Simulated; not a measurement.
# N2H3 (quartet): correlated methods under varied settings at distance N1–H4 along a hydrogen transfer = 1.257 Å

What do other methods and options give for N2H3 (quartet) at this geometry, and how long do they take?

Computed with an electronic-structure code, Gaussian basis. Level: the settings change from run to run.

7 further runs of the same task are left out: 6 that didn't finish, 1 set aside as unsound or not needed.

**1. What is computed**

The geometry derives from fragments relaxed apart (PBE0/def2-TZVP) and kept rigid, so it is no stationary point. A hydrogen atom is moved between rigid fragments.

5 atoms, charge 0, spin multiplicity 4.

Atoms are counted from 1 here; the program's logs count them from 0.

Bond lengths: N1–H2 1.012 Å, N1–H3 1.012 Å, N1–H4 1.257 Å. Angles: H2–N1–H3 107.1°, H2–N1–H4 107.1°, H3–N1–H4 107.1°.

**2. BCCD(T) on UHF/def2-mTZVP**

Input file in.yaml:

```yaml
crystal:
  periodic: [false, false, false]
  atoms:
    - {symbol: N, position_ang: [-1.205239, -0.018366, -0.028586]}
    - {symbol: H, position_ang: [-1.502519, 0.949467, -0.028586]}
    - {symbol: H, position_ang: [-1.502518, -0.420665, 0.851673]}
    - {symbol: H, position_ang: [0.051761, -0.018366, -0.028587]}
    - {symbol: N, position_ang: [1.417761, -0.018365, -0.028587]}
basis:
  gaussian: {orbitals: def2-mTZVP}
magnetization: {spin_polarized: true, initial_magnetization: 3}
correlation: {method: bccd_t, electrons: outside_noble_gas}
scf: {omitted_lower_state_checks: [cluster_reference]}
```

Command:

```console
$ dft run in.yaml --threads 1 --pin off --events-out ev --progress --plain --max-ram 2393MiB
```

What it wrote, shortened:

```text
Functional definition: HF
  name "HF"
  cite "Fock, Z. Phys. 61, 126 (1930) doi:10.1007/BF01340294"
  parent pbe
[...]
417 factors; integrals over basis functions are off by at most 1.1e-3 eV
[...]
mean field -3008.05763955 eV, -110.5440793189 hartree, gradient 2.5e-6 eV, S^2 3.798949; 0 other end points of the search recorded, 0 dependent functions left out
2 core orbitals not correlated: weight in the atoms' cores, before any rotation towards them, 1.000 or more for the frozen orbitals, at most 0.000 for the correlated occupied ones
reference -3008.05763955 eV, -110.5440793189 hartree; 8, 5 occupied and 37, 40 virtual orbitals, 417 factors
second order -7.38656575 eV of doubles, -0.00000000 eV of singles
cycle   1  -7.94395501 eV  change   -5.6e-1 eV  update   6.6e-2
[...]
cycle  14  -8.26262850 eV  change    2.4e-6 eV  update   7.6e-6
perturbative correction -0.22692438 eV, -0.0083393170 hartree
Total energy: -3016.54719243 eV, -110.8560646328 hartree
Checks for a lower state left out: cluster_reference
```

Wall time 4 s (1 thread of Intel Xeon Platinum 8259CL at 2.50GHz, shared host).

From the report: ⟨S²⟩ of the determinant 3.799 (pure quartet: 3.75); correlation -8.4896 eV; largest double amplitude 0.04.

**3. BCCD(T) on UHF/6-31G***

in.yaml, as its differences from that of step 2:

```diff
@@ -9,5 +9,4 @@
 basis:
-  gaussian: {orbitals: def2-mTZVP}
+  gaussian: {orbitals: "6-31G*"}
 magnetization: {spin_polarized: true, initial_magnetization: 3}
 correlation: {method: bccd_t, electrons: outside_noble_gas}
-scf: {omitted_lower_state_checks: [cluster_reference]}
```

The command is unchanged.

What it wrote, shortened:

```text
Functional definition: HF
  name "HF"
  cite "Fock, Z. Phys. 61, 126 (1930) doi:10.1007/BF01340294"
  parent pbe
[...]
368 factors; integrals over basis functions are off by at most 1.1e-3 eV
[...]
mean field -3006.92060605 eV, -110.5022941084 hartree, gradient 2.1e-6 eV, S^2 3.796895; 0 other end points of the search recorded, 0 dependent functions left out
2 core orbitals not correlated: weight in the atoms' cores, before any rotation towards them, 1.000 or more for the frozen orbitals, at most 0.000 for the correlated occupied ones
reference -3006.92060605 eV, -110.5022941084 hartree; 8, 5 occupied and 26, 29 virtual orbitals, 368 factors
second order -6.89812479 eV of doubles, -0.00000000 eV of singles
cycle   1  -7.50492624 eV  change   -6.1e-1 eV  update   6.2e-2
[...]
cycle  13  -7.80646485 eV  change   -3.0e-6 eV  update   1.3e-5
perturbative correction -0.15430341 eV, -0.0056705456 hartree
Total energy: -3014.88137430 eV, -110.7948469456 hartree
```

Wall time 1.8 s (1 thread of Intel Xeon Platinum 8259CL at 2.50GHz, shared host).

From the report: ⟨S²⟩ of the determinant 3.797 (pure quartet: 3.75); correlation -7.9608 eV; largest double amplitude 0.05.

**4. MP2 on UHF/cc-pVDZ**

in.yaml, as its differences from that of step 3:

```diff
@@ -9,4 +9,4 @@
 basis:
-  gaussian: {orbitals: "6-31G*"}
+  gaussian: {orbitals: cc-pVDZ}
 magnetization: {spin_polarized: true, initial_magnetization: 3}
-correlation: {method: bccd_t, electrons: outside_noble_gas}
+correlation: {method: mp2, electrons: all}
```

The command is unchanged.

What it wrote:

```text
Functional definition: HF
  name "HF"
  cite "Fock, Z. Phys. 61, 126 (1930) doi:10.1007/BF01340294"
  parent pbe
  exchange = exact_x
  correlation = 0
404 factors; integrals over basis functions are off by at most 1.0e-3 eV
mean field evaluation 1: about -3005.2016 eV, gradient 2.0e1 eV
mean field evaluation 2: about -3005.2332 eV, gradient 2.0e1 eV
mean field evaluation 4: about -3007.3499 eV, gradient 2.6e0 eV
mean field evaluation 8: about -3007.4507 eV, gradient 1.4e-1 eV
mean field -3007.45152999 eV, -110.5218052034 hartree, gradient 5.0e-6 eV, S^2 3.794770; 0 other end points of the search recorded, 0 dependent functions left out
reference -3007.45152999 eV, -110.5218052034 hartree; 10, 7 occupied and 33, 36 virtual orbitals, 404 factors
second order -7.47686497 eV of doubles, -0.00000000 eV of singles
Total energy: -3014.92839496 eV, -110.7965749230 hartree
```

It took 0.42 s on 1 thread of Intel Xeon Platinum 8259CL at 2.50GHz, shared host.

From the report: ⟨S²⟩ of the determinant 3.795 (pure quartet: 3.75).

**5. MRCISD+Q(9,6)/STO-3G**

in.yaml, as its differences from that of step 4:

```diff
@@ -9,4 +9,5 @@
 basis:
-  gaussian: {orbitals: cc-pVDZ}
-magnetization: {spin_polarized: true, initial_magnetization: 3}
-correlation: {method: mp2, electrons: all}
+  gaussian: {orbitals: STO-3G, point_charges: [{charge: -1.00, position_ang: [6.134, 0.067, -0.480]}]}
+magnetization: {spin_polarized: false, initial_magnetization: 3}
+hamiltonian: {pseudopotentials: {relativity: none}}
+correlation: {method: fic_mrcisd_q, electrons: all, active_space: {window: {electrons: 9, orbitals: 6}}}
```

Same command.

What it wrote, shortened:

```text
Functional definition: HF
  name "HF"
  cite "Fock, Z. Phys. 61, 126 (1930) doi:10.1007/BF01340294"
  parent pbe
[...]
163 factors; integrals over basis functions are off by at most 3.3e-5 eV
[...]
mean field -2968.91911638 eV, -109.1057651215 hartree, gradient 3.0e-6 eV, S^2 3.750000; 0 other end points of the search recorded, 0 dependent functions left out
reference -2968.91911638 eV, -109.1057651215 hartree; 10, 7 occupied and 3, 6 virtual orbitals, 163 factors
state -2968.91936789 eV, -109.1057743642 hartree
contracted CI cycle   1: correlation 0.00000000 eV, 0.0000000000 hartree, residual 1.06e1 eV
contracted CI cycle   2: correlation -2.06843781 eV, -0.0760136874 hartree, residual 2.50e0 eV
contracted CI cycle   3: correlation -2.18017413 eV, -0.0801199216 hartree, residual 6.05e-1 eV
contracted CI cycle   4: correlation -2.18527856 eV, -0.0803075059 hartree, residual 1.88e-1 eV
contracted CI cycle   5: correlation -2.18568797 eV, -0.0803225513 hartree, residual 4.79e-2 eV
contracted CI cycle   6: correlation -2.18572242 eV, -0.0803238174 hartree, residual 1.32e-2 eV
contracted CI cycle   7: correlation -2.18572543 eV, -0.0803239279 hartree, residual 4.26e-3 eV
contracted CI cycle   8: correlation -2.18572560 eV, -0.0803239344 hartree, residual 1.17e-3 eV
state -2968.91936789 eV, -109.1057743642 hartree; corrected -2971.21219246 eV, -109.1900341131 hartree
WARN: 3 active orbitals are nearly empty or full. The corrections depend on them more than the energy does, and are more stable in an active space without them
Total energy: -2971.21219246 eV, -109.1900341131 hartree
```

It took 0.87 s on 1 thread of Intel Xeon Platinum 8259CL at 2.50GHz, shared host.

From the report: 20 determinants; active occupations 2.00, 2.00, 2.00, 1.00, 1.00, 1.00. The report marks this result as in doubt.

**6. The runs in one table**

 † marks a result that the program doubts.

```
                                         level         correlated  functions  energy (eV)    time
                     BCCD(T) on UHF/def2-mTZVP  outside noble gas         47   -3016.5472     4 s
                         BCCD(T) on UHF/6-31G*  outside noble gas         36   -3014.8814   1.8 s
                            MP2 on UHF/cc-pVDZ                all         43   -3014.9284  0.42 s
MRCISD+Q(9,6)/STO-3G (beside a point charge) †                all         13   -2971.2122  0.87 s
```

**7. Summary of results**

| quantity | value |
| --- | --- |
| runs | 4 |
| quickest | MP2 on UHF/cc-pVDZ, 0.42 s |
| slowest | BCCD(T) on UHF/def2-mTZVP, 4 s |

**Reading.** Total energies in different bases, with other cores or another treatment of relativity can't be set against each other. BCCD(T) on UHF/def2-mTZVP took 10 times as long as MP2 on UHF/cc-pVDZ; the jobs differ in more than the method.
